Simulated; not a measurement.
**SiPO (doublet): correlated methods under varied settings at a displaced geometry (v2)**

What do other methods and options give for SiPO (doublet) at this geometry, and how long do they take?

Computed with an electronic-structure code, Gaussian basis. Level: the settings change from run to run.

25 further runs of the same task are left out: 5 for a known fault of the program, 8 that didn't finish, 12 set aside as unsound or not needed.

**1. What is computed**

The geometry is a PBE0/def2-TZVP stationary point (not a proven minimum) with its atoms shifted at random (size 0.100 Å).

3 atoms, charge 0, spin multiplicity 2.

Atoms are counted from 1 here; the program's logs count them from 0.

Bond lengths: O1–Si2 1.509 Å, Si2–P3 2.067 Å. Angles: O1–Si2–P3 171.5°.

**2. BCCD(T) on UHF/6-31G**

in.yaml

```yaml
crystal:
  periodic: [false, false, false]
  atoms:
    - {symbol: O, position_ang: [0.084376, 0.005225, 1.688598]}
    - {symbol: Si, position_ang: [-0.080498, 0.013599, 0.188591]}
    - {symbol: P, position_ang: [-0.003878, -0.018825, -1.877189]}
basis:
  gaussian: {orbitals: 6-31G}
magnetization: {spin_polarized: true, initial_magnetization: 1}
correlation: {method: bccd_t, electrons: valence}
```

Run with:

```sh
$ dft run in.yaml --threads 1 --pin off --events-out ev --progress --plain --max-ram 2393MiB
```

Log, cut to the lines that bear on the results:

```text
Functional definition: HF
  name "HF"
  cite "Fock, Z. Phys. 61, 126 (1930) doi:10.1007/BF01340294"
  parent pbe
[...]
356 factors; integrals over basis functions are off by at most 8.6e-5 eV
[...]
mean field -19165.54404919 eV, -704.3207529355 hartree, gradient 2.6e-9 eV, S^2 0.833533; 20 other end points of the search recorded, 0 dependent functions left out
determinant -19165.54404919 eV, -704.3207529355 hartree, with singles and doubles -19172.10083888 eV, -704.5617105120 hartree
determinant -19165.53885757 eV, -704.3205621469 hartree, with singles and doubles -19172.09725125 eV, -704.5615786692 hartree
determinant -19163.38065418 eV, -704.2412496351 hartree, with singles and doubles -19169.39369671 eV, -704.4622248725 hartree
determinant -19163.33974597 eV, -704.2397462860 hartree, with singles and doubles -19169.31562864 eV, -704.4593559236 hartree
determinant -19163.05581926 eV, -704.2293121720 hartree, with singles and doubles -19169.20927211 eV, -704.4554473935 hartree
determinant -19162.61001313 eV, -704.2129290989 hartree, with singles and doubles -19169.08829466 eV, -704.4510015541 hartree
determinant -19162.48402937 eV, -704.2082992813 hartree, with singles and doubles -19168.10943787 eV, -704.4150292306 hartree
determinant -19162.41742627 eV, -704.2058516622 hartree, with singles and doubles -19168.42055278 eV, -704.4264624926 hartree
determinant -19165.54404919 eV, -704.3207529355 hartree, with singles and doubles -19172.10509221 eV, -704.5618668193 hartree
determinant -19165.53885757 eV, -704.3205621469 hartree, with singles and doubles -19172.10115453 eV, -704.5617221119 hartree
11 core orbitals not correlated: weight in the atoms' cores, before any rotation towards them, 1.000 or more for the frozen orbitals, at most 0.000 for the correlated occupied ones
reference -19165.54404919 eV, -704.3207529355 hartree; 8, 7 occupied and 16, 17 virtual orbitals, 356 factors
second order -6.49019834 eV of doubles, -0.00000000 eV of singles
cycle   1  -6.43512425 eV  change    1.3e-1 eV  update   3.3e-2
[...]
cycle  12  -6.47090584 eV  change   -1.2e-5 eV  update   9.4e-6
perturbative correction -0.45260237 eV, -0.0166328304 hartree
Total energy: -19172.46755741 eV, -704.5751871696 hartree
```

It took 10 s on 1 thread of Arm Neoverse V1, shared host.

From the report: ⟨S²⟩ of the determinant 0.834 (pure doublet: 0.75); correlation -6.9235 eV; largest double amplitude 0.06.

**3. CCSD on UHF/cc-pVDZ**

Changes to in.yaml since step 2:

```diff
@@ -7,4 +7,4 @@
 basis:
-  gaussian: {orbitals: 6-31G}
+  gaussian: {orbitals: cc-pVDZ}
 magnetization: {spin_polarized: true, initial_magnetization: 1}
-correlation: {method: bccd_t, electrons: valence}
+correlation: {method: ccsd, electrons: valence}
```

The command is unchanged.

Log, cut to the lines that bear on the results:

```text
Functional definition: HF
  name "HF"
  cite "Fock, Z. Phys. 61, 126 (1930) doi:10.1007/BF01340294"
  parent pbe
[...]
506 factors; integrals over basis functions are off by at most 7.0e-4 eV
[...]
mean field -19169.78637551 eV, -704.4766555522 hartree, gradient 3.7e-6 eV, S^2 0.765263; 14 other end points of the search recorded, 0 dependent functions left out
determinant -19169.78637551 eV, -704.4766555522 hartree, with singles and doubles -19180.21457568 eV, -704.8598848400 hartree
determinant -19169.78547097 eV, -704.4766223107 hartree, with singles and doubles -19180.21317607 eV, -704.8598334053 hartree
determinant -19167.30361133 eV, -704.3854156513 hartree, with singles and doubles -19177.16541749 eV, -704.7478303433 hartree
determinant -19167.26298171 eV, -704.3839225404 hartree, with singles and doubles -19177.22633121 eV, -704.7500688811 hartree
determinant -19167.02760057 eV, -704.3752724432 hartree, with singles and doubles -19176.96112401 eV, -704.7403226961 hartree
determinant -19166.67357130 eV, -704.3622621072 hartree, with singles and doubles -19177.36004782 eV, -704.7549828760 hartree
determinant -19169.78637551 eV, -704.4766555522 hartree, with singles and doubles -19180.21591587 eV, -704.8599340909 hartree
determinant -19169.78547097 eV, -704.4766223107 hartree, with singles and doubles -19180.21462605 eV, -704.8598866909 hartree
11 core orbitals not correlated: weight in the atoms' cores, before any rotation towards them, 1.000 or more for the frozen orbitals, at most 0.000 for the correlated occupied ones
reference -19169.78637551 eV, -704.4766555522 hartree; 8, 7 occupied and 31, 32 virtual orbitals, 506 factors
second order -9.99695678 eV of doubles, -0.00000000 eV of singles
cycle   1  -10.42954142 eV  change   -1.1e-6 eV  update   3.3e-6
Total energy: -19180.21591694 eV, -704.8599341301 hartree
```

It took 18 s on 1 thread of Arm Neoverse V1, shared host.

From the report: ⟨S²⟩ of the determinant 0.765 (pure doublet: 0.75); correlation -10.4295 eV; T1 0.029; largest double amplitude 0.08.

**4. CCSD(T) on UHF/cc-pVDZ**

Changes to in.yaml since step 3:

```diff
@@ -9,2 +9,4 @@
 magnetization: {spin_polarized: true, initial_magnetization: 1}
-correlation: {method: ccsd, electrons: valence}
+correlation: {method: ccsd_t, electrons: outside_noble_gas}
+accuracy: high
+output: {forces: true}
```

Same command.

Log, cut to the lines that bear on the results:

```text
Functional definition: HF
  name "HF"
  cite "Fock, Z. Phys. 61, 126 (1930) doi:10.1007/BF01340294"
  parent pbe
[...]
967 factors; integrals over basis functions are off by at most 3.4e-9 eV
[...]
mean field -19169.78649933 eV, -704.4766601023 hartree, gradient 3.5e-8 eV, S^2 0.765263; 14 other end points of the search recorded, 0 dependent functions left out
determinant -19169.78649933 eV, -704.4766601023 hartree, with singles and doubles -19180.21471047 eV, -704.8598897934 hartree
determinant -19169.78559468 eV, -704.4766268570 hartree, with singles and doubles -19180.21331056 eV, -704.8598383475 hartree
determinant -19167.30374288 eV, -704.3854204857 hartree, with singles and doubles -19177.16555796 eV, -704.7478355053 hartree
determinant -19167.26310787 eV, -704.3839271767 hartree, with singles and doubles -19177.22646771 eV, -704.7500738974 hartree
[...]
11 core orbitals not correlated: weight in the atoms' cores, before any rotation towards them, 1.000 or more for the frozen orbitals, at most 0.000 for the correlated occupied ones
reference -19169.78649933 eV, -704.4766601023 hartree; 8, 7 occupied and 31, 32 virtual orbitals, 967 factors
second order -9.99698092 eV of doubles, -0.00000000 eV of singles
cycle   1  -10.42955243 eV  change   -1.0e-6 eV  update   3.3e-6
[...]
cycle  15  -10.42955470 eV  change    1.2e-9 eV  update  9.5e-10
perturbative correction -0.48096880 eV, -0.0176752775 hartree
[...]
Total energy: -19180.69702283 eV, -704.8776144458 hartree
Atom 0 at     0.084376     0.005225     1.688598 Å, force     0.124701     0.010059     2.721848 eV/Å
Atom 1 at    -0.080498     0.013599     0.188591 Å, force    -0.025335    -0.016835    -1.985221 eV/Å
Atom 2 at    -0.003878    -0.018825    -1.877189 Å, force    -0.099366     0.006776    -0.736626 eV/Å
Dipole moment:    -0.085769     0.009005    -0.330142 e Å
```

Wall time 37 s (1 thread of Arm Neoverse V1, shared host).

From the report: ⟨S²⟩ of the determinant 0.765 (pure doublet: 0.75); correlation -10.9105 eV; T1 0.029; largest double amplitude 0.08.

**5. CCSD on UHF/cc-pVDZ**

Changes to in.yaml since step 4:

```diff
@@ -9,4 +9,4 @@
 magnetization: {spin_polarized: true, initial_magnetization: 1}
-correlation: {method: ccsd_t, electrons: outside_noble_gas}
-accuracy: high
+correlation: {method: ccsd, electrons: valence}
+scf: {lower_state_search: light}
 output: {forces: true}
```

Launched as before.

Log, cut to the lines that bear on the results:

```text
Functional definition: HF
  name "HF"
  cite "Fock, Z. Phys. 61, 126 (1930) doi:10.1007/BF01340294"
  parent pbe
[...]
506 factors; integrals over basis functions are off by at most 7.0e-4 eV
[...]
mean field -19169.78637551 eV, -704.4766555522 hartree, gradient 3.7e-6 eV, S^2 0.765263; 14 other end points of the search recorded, 0 dependent functions left out
determinant -19169.78637551 eV, -704.4766555522 hartree, with singles and doubles -19180.21457568 eV, -704.8598848400 hartree
determinant -19169.78547097 eV, -704.4766223107 hartree, with singles and doubles -19180.21317607 eV, -704.8598334053 hartree
determinant -19167.30361133 eV, -704.3854156513 hartree, with singles and doubles -19177.16541749 eV, -704.7478303433 hartree
determinant -19167.26298171 eV, -704.3839225404 hartree, with singles and doubles -19177.22633121 eV, -704.7500688811 hartree
[...]
determinant -19169.78547097 eV, -704.4766223107 hartree, with singles and doubles -19180.21462605 eV, -704.8598866909 hartree
11 core orbitals not correlated: weight in the atoms' cores, before any rotation towards them, 1.000 or more for the frozen orbitals, at most 0.000 for the correlated occupied ones
reference -19169.78637551 eV, -704.4766555522 hartree; 8, 7 occupied and 31, 32 virtual orbitals, 506 factors
second order -9.99695678 eV of doubles, -0.00000000 eV of singles
cycle   1  -10.42954142 eV  change   -1.1e-6 eV  update   3.3e-6
[...]
cycle   6  -10.42954365 eV  change   -1.6e-9 eV  update   1.7e-9
[...]
Total energy: -19180.21591916 eV, -704.8599342120 hartree
Atom 0 at     0.084376     0.005225     1.688598 Å, force     0.037757     0.015889     2.067744 eV/Å
Atom 1 at    -0.080498     0.013599     0.188591 Å, force     0.078824    -0.026907    -1.500672 eV/Å
Atom 2 at    -0.003878    -0.018825    -1.877189 Å, force    -0.116582     0.011018    -0.567071 eV/Å
Dipole moment:    -0.093824     0.009964    -0.350256 e Å
```

It took 25 s on 1 thread of Arm Neoverse V1, shared host.

From the report: ⟨S²⟩ of the determinant 0.765 (pure doublet: 0.75); correlation -10.4295 eV; T1 0.029; largest double amplitude 0.08.

**6. CCSD(T) on ROHF/6-31G***

in.yaml

```yaml
crystal:
  periodic: [false, false, false]
  atoms:
    - {symbol: O, position_ang: [0.084376, 0.005225, 1.688598]}
    - {symbol: Si, position_ang: [-0.080498, 0.013599, 0.188591]}
    - {symbol: P, position_ang: [-0.003878, -0.018825, -1.877189]}
basis:
  gaussian: {orbitals: "6-31G*"}
magnetization: {spin_polarized: false, initial_magnetization: 1}
hamiltonian: {pseudopotentials: {relativity: scalar}}
correlation: {method: ccsd_t, electrons: outside_noble_gas}
output: {forces: true}
```

The command is unchanged.

Log, cut to the lines that bear on the results:

```text
Functional definition: HF
  name "HF"
  cite "Fock, Z. Phys. 61, 126 (1930) doi:10.1007/BF01340294"
  parent pbe
[...]
457 factors; integrals over basis functions are off by at most 1.2e-3 eV
[...]
mean field -19204.66624285 eV, -705.7584670346 hartree, gradient 1.1e-10 eV, S^2 0.750000; 9 other end points of the search recorded, 0 dependent functions left out
[...]
determinant -19204.66624285 eV, -705.7584670346 hartree, with singles and doubles -19214.81612274 eV, -706.1314682407 hartree
determinant -19204.66509734 eV, -705.7584249379 hartree, with singles and doubles -19214.81461392 eV, -706.1314127924 hartree
determinant -19201.34738948 eV, -705.6365014227 hartree, with singles and doubles -19211.86203581 eV, -706.0229075481 hartree
determinant -19204.66624285 eV, -705.7584670346 hartree, with singles and doubles -19214.81890219 eV, -706.1315703834 hartree
determinant -19204.66509734 eV, -705.7584249379 hartree, with singles and doubles -19214.81727968 eV, -706.1315107572 hartree
11 core orbitals not correlated: weight in the atoms' cores, before any rotation towards them, 1.000 or more for the frozen orbitals, at most 0.000 for the correlated occupied ones
reference -19204.66624285 eV, -705.7584670346 hartree; 8, 7 occupied and 34, 35 virtual orbitals, 457 factors
second order -9.70564521 eV of doubles, -0.04754050 eV of singles
cycle   1  -10.15265997 eV  change   -6.4e-7 eV  update   4.6e-6
[...]
cycle   7  -10.15266140 eV  change   6.0e-10 eV  update   1.3e-9
perturbative correction -0.46767756 eV, -0.0171868335 hartree
[...]
Total energy: -19215.28658181 eV, -706.1487572926 hartree
Relativity: scalar
Atom 0 at     0.084376     0.005225     1.688598 Å, force     0.086745     0.005253     1.724448 eV/Å
Atom 1 at    -0.080498     0.013599     0.188591 Å, force    -0.025981    -0.010183    -1.350195 eV/Å
Atom 2 at    -0.003878    -0.018825    -1.877189 Å, force    -0.060763     0.004930    -0.374253 eV/Å
Dipole moment:    -0.059342     0.005228    -0.325491 e Å
```

It took 21 s on 1 thread of Arm Neoverse V1, shared host.

From the report: correlation -10.6203 eV; T1 0.032; largest double amplitude 0.06.

**7. All runs side by side**

Where basis and cores are those of an earlier RCCSDT(Q)/cc-pVDZ run (-19180.7899 eV), and the state is the same kind, the miss against it is given.

| level | correlated | functions | energy (eV) | from RCCSDT(Q) (meV) | time |
| --- | --- | --- | --- | --- | --- |
| BCCD(T) on UHF/6-31G | valence | 35 | -19172.4676 |  | 10 s |
| CCSD on UHF/cc-pVDZ | valence | 50 | -19180.2159 | 574.0 | 18 s |
| CCSD(T) on UHF/cc-pVDZ | outside noble gas | 50 | -19180.6970 | 92.9 | 37 s |
| CCSD on UHF/cc-pVDZ | valence | 50 | -19180.2159 | 574.0 | 25 s |
| CCSD(T) on ROHF/6-31G* (relativity set) | outside noble gas | 53 | -19215.2866 |  | 21 s |

**8. Results**

| quantity | value |
| --- | --- |
| runs | 5 |
| quickest | BCCD(T) on UHF/6-31G, 10 s |
| slowest | CCSD(T) on UHF/cc-pVDZ, 37 s |

What this shows: Total energies in different bases, with other cores or another treatment of relativity can't be set against each other. CCSD(T) on UHF/cc-pVDZ took 4 times as long as BCCD(T) on UHF/6-31G; the jobs differ in more than the method. Among the correlated runs with a miss given, it spans +93 to +574 meV.
